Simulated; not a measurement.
bcc Rb, treated with LDA (plane waves, PAW).

Numerical settings: plane-wave cutoff 520 eV, 16×16×16 k mesh, Fermi–Dirac smearing of 0.07 eV width, scalar-relativistic PAW data made under PBE.

Computed at the level's own relaxed cell.

```yaml
crystal:
  lattice:
    - [-2.68827, 2.68827, 2.68827]
    - [2.68827, -2.68827, 2.68827]
    - [2.68827, 2.68827, -2.68827]
  atoms:
    - { symbol: Rb, position: [0.00000, 0.00000, 0.00000] }
```

Task: Give the elastic tensor (Voigt notation, GPa, ions relaxed, in the Cartesian axes of the cell as printed).

Result: 
```
    3.9     3.4     3.4     0.0     0.0     0.0
    3.4     3.9     3.4     0.0     0.0     0.0
    3.4     3.4     3.9     0.0     0.0     0.0
    0.0     0.0     0.0     2.3     0.0     0.0
    0.0     0.0     0.0     0.0     2.3     0.0
    0.0     0.0     0.0     0.0     0.0     2.3
```

Measured, for comparison: elastic constant C11 3.4 GPa, elastic constant C12 2.9 GPa, elastic constant C44 2.2 GPa (temperature not stated, no zero-point or thermal correction; as tabulated in arXiv:1601.06701). Computed less measured: elastic constant C11 +15 %, elastic constant C12 +17 %, elastic constant C44 +4.5 %. A static lattice is as a rule a little smaller and stiffer than an uncorrected measurement, which can account for part of the excess in all three constants.

Static lattice: no zero-point or thermal effects.

The program is a quantum-chemistry and plane-wave code.
